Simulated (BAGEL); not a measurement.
**C2H3Cl3 (1,1,1-trichloroethane) at HF/3-21G (density fitting with cc-pvqz-jkfit)**

What is the energy change on altering one bond length of C2H3Cl3 (1,1,1-trichloroethane) at HF/3-21G (density fitting with cc-pvqz-jkfit)? 

The results are computed with BAGEL 1.2.2.

**The experiment to reproduce.**

From NIST CCCBDB, for the gas: dipole moment 1.78 D.

How close the calculation comes is told below.

**1. Starting point**

C2H3Cl3 has 8 atoms, charge 0, and is taken as a singlet. SMILES: `CC(Cl)(Cl)Cl`. The shape is that of a PBE0-D4/def2-TZVP optimisation.

Bond lengths: C1–C2 1.507 Å, C2–Cl3 1.775 Å, C2–Cl4 1.775 Å, C2–Cl5 1.775 Å, C1–H6 1.090 Å, C1–H7 1.090 Å, C1–H8 1.090 Å. Some angles: C1–C2–Cl3 110.1°, C1–C2–Cl4 110.1°, C1–C2–Cl5 110.1°, Cl3–C2–Cl4 108.9°, Cl3–C2–Cl5 108.9°, Cl4–C2–Cl5 108.9°, C2–C1–H6 109.4°, C2–C1–H7 109.4°, C2–C1–H8 109.4°, H6–C1–H7 109.6°.

**2. A single-point energy at HF/3-21G (density fitting with cc-pvqz-jkfit)**

Contents of input.json:

```json
{ "bagel" : [

{
  "title" : "molecule",
  "basis" : "3-21g",
  "df_basis" : "cc-pvqz-jkfit",
  "angstrom" : true,
  "geometry" : [
    { "atom" : "C", "xyz" : [   -0.203470,   -0.405280,    0.714870 ] },
    { "atom" : "C", "xyz" : [    0.158810,    0.316350,   -0.557950 ] },
    { "atom" : "Cl", "xyz" : [   -0.233190,    2.041620,   -0.412700 ] },
    { "atom" : "Cl", "xyz" : [   -0.747530,   -0.365410,   -1.923650 ] },
    { "atom" : "Cl", "xyz" : [    1.896280,    0.147470,   -0.880430 ] },
    { "atom" : "H", "xyz" : [   -1.271490,   -0.294370,    0.901640 ] },
    { "atom" : "H", "xyz" : [    0.041740,   -1.462340,    0.613230 ] },
    { "atom" : "H", "xyz" : [    0.358840,    0.021950,    1.545010 ] }
  ]
},
{ "title" : "hf" },
{ "title" : "print", "file" : "orbitals.molden", "orbitals" : true }

]}
```

The run is started by

```bash
BAGEL_NUM_THREADS=1 BAGEL input.json > input.out
```

Output:

```text
* using 1 threads per process

  ===============================================================
  ===============================================================

  *** Geometry ***

  { "atom" : "C", "xyz" : [     -0.384503,     -0.765868,      1.350909 ] },
  { "atom" : "C", "xyz" : [      0.300107,      0.597815,     -1.054373 ] },
  { "atom" : "Cl", "xyz" : [     -0.440665,      3.858103,     -0.779890 ] },
  { "atom" : "Cl", "xyz" : [     -1.412627,     -0.690525,     -3.635172 ] },
  { "atom" : "Cl", "xyz" : [      3.583450,      0.278678,     -1.663772 ] },
  { "atom" : "H", "xyz" : [     -2.402768,     -0.556279,      1.703853 ] },
  { "atom" : "H", "xyz" : [      0.078877,     -2.763422,      1.158837 ] },
  { "atom" : "H", "xyz" : [      0.678109,      0.041479,      2.919646 ] },

  Number of auxiliary basis functions:      809

  Since a DF basis is specified, we compute 2- and 3-index integrals:
    o Being stored without compression. Storage requirement is 0.026 GB

  Number of basis functions:       63
  Number of electrons      :       66

    * METHOD: MOLECULE                             0.68

  *** RHF ***

  === Nuclear Repulsion ===
   363.0576203550

      * DIIS with orbital gradients will be used.

  === RHF iteration (3-21g) ===
      0      -1448.76746432          0.01787645           0.18
      1      -1448.86476889          0.01184343           0.18
      2      -1448.90951140          0.00109791           0.18
      3      -1448.91073703          0.00034624           0.16
      4      -1448.91082636          0.00008412           0.17
      5      -1448.91083365          0.00001684           0.18
      6      -1448.91083401          0.00000438           0.18
      7      -1448.91083403          0.00000172           0.16
      8      -1448.91083404          0.00000031           0.18
      9      -1448.91083404          0.00000011           0.18
     10      -1448.91083404          0.00000004           0.16
     11      -1448.91083404          0.00000001           0.18
    * SCF iteration converged.

    * Permanent dipole moment:
           (    0.231705,     0.461522,    -0.814165) a.u.

    * METHOD: HF                                   2.35

    * METHOD: PRINT                                0.01

  ===============================================================
```

Run time: 3.3 s. Hardware: 1 thread of Arm Neoverse V1, shared host; peak memory 0.15 GiB.

**3. The distorted shape, same level**

Contents of calc.json:

```json
{ "bagel": [

{
  "title": "molecule",
  "basis": "3-21g",
  "df_basis": "cc-pvqz-jkfit",
  "angstrom": "true",
  "geometry": [
    { "atom": "C", "xyz": [      -0.464116,      -0.379946,       0.763247 ] },
    { "atom": "C", "xyz": [      -0.101836,       0.341684,      -0.509573 ] },
    { "atom": "Cl", "xyz": [      -0.493836,       2.066954,      -0.364323 ] },
    { "atom": "Cl", "xyz": [      -1.008176,      -0.340076,      -1.875273 ] },
    { "atom": "Cl", "xyz": [       1.896280,       0.147470,      -0.880430 ] },
    { "atom": "H", "xyz": [      -1.532136,      -0.269036,       0.950017 ] },
    { "atom": "H", "xyz": [      -0.218906,      -1.437006,       0.661607 ] },
    { "atom": "H", "xyz": [       0.098194,       0.047284,       1.593387 ] }
  ]
},

{ "title": "hf" },

{ "title": "print", "file": "orbitals.molden", "orbitals": "true" }

]}
```

The run is started by

```bash
BAGEL_NUM_THREADS=1 BAGEL calc.json > calc.out
```

Output:

```text
* using 1 threads per process

  ===============================================================
  ===============================================================

  *** Geometry ***

  { "atom" : "C", "xyz" : [     -0.877052,     -0.717994,      1.442328 ] },
  { "atom" : "C", "xyz" : [     -0.192442,      0.645689,     -0.962953 ] },
  { "atom" : "Cl", "xyz" : [     -0.933215,      3.905977,     -0.688471 ] },
  { "atom" : "Cl", "xyz" : [     -1.905177,     -0.642651,     -3.543752 ] },
  { "atom" : "Cl", "xyz" : [      3.583450,      0.278678,     -1.663772 ] },
  { "atom" : "H", "xyz" : [     -2.895317,     -0.508404,      1.795272 ] },
  { "atom" : "H", "xyz" : [     -0.413672,     -2.715548,      1.250256 ] },
  { "atom" : "H", "xyz" : [      0.185560,      0.089354,      3.011065 ] },

  Number of auxiliary basis functions:      809

  Since a DF basis is specified, we compute 2- and 3-index integrals:
    o Being stored without compression. Storage requirement is 0.026 GB

  Number of basis functions:       63
  Number of electrons      :       66

    * METHOD: MOLECULE                             0.70

  *** RHF ***

  === Nuclear Repulsion ===
   349.4695852010

      * DIIS with orbital gradients will be used.

  === RHF iteration (3-21g) ===
      0      -1448.73953894          0.01878457           0.19
      1      -1448.83606677          0.01433833           0.18
      2      -1448.90230088          0.00123017           0.16
      3      -1448.90388936          0.00040288           0.18
      4      -1448.90402658          0.00010995           0.17
      5      -1448.90403923          0.00002620           0.18
      6      -1448.90404008          0.00000680           0.16
      7      -1448.90404015          0.00000299           0.17
      8      -1448.90404017          0.00000061           0.18
      9      -1448.90404017          0.00000024           0.17
     10      -1448.90404017          0.00000009           0.18
     11      -1448.90404017          0.00000003           0.18
     12      -1448.90404017          0.00000001           0.18
    * SCF iteration converged.

    * Permanent dipole moment:
           (    0.616601,     0.410950,    -0.864629) a.u.

    * METHOD: HF                                   2.52

    * METHOD: PRINT                                0.01

  ===============================================================
```

Run time: 3.6 s. Hardware: 1 thread of Arm Neoverse V1, shared host; peak memory 0.15 GiB.

**4. Outcome**

Level: HF/3-21G (density fitting with cc-pvqz-jkfit).

| quantity | value |
| --- | --- |
| first shape: total energy | -1448.91083 Eh |
| first shape: dipole moment | 2.45 D |
| first shape: HOMO energy | -12.36 eV |
| first shape: LUMO energy | 3.38 eV |
| first shape: HOMO–LUMO gap | 15.74 eV |
| distorted shape: total energy | -1448.90404 Eh |
| distorted shape: dipole moment | 2.89 D |
| distorted shape: HOMO energy | -12.33 eV |
| distorted shape: LUMO energy | 1.60 eV |
| distorted shape: HOMO–LUMO gap | 13.92 eV |
| energy change with the C2–Cl5 bond stretched from 1.775 to 2.041 Å | 0.185 eV |

With the C2–Cl5 bond stretched from 1.775 to 2.041 Å the energy rises by 0.18 eV (17.8 kJ/mol). The first shape isn't relaxed at this level, so the change isn't measured from a minimum. Experiment gives 1.78 D for the dipole moment (NIST CCCBDB), so the computed value is 0.67 D (38 %) too high.
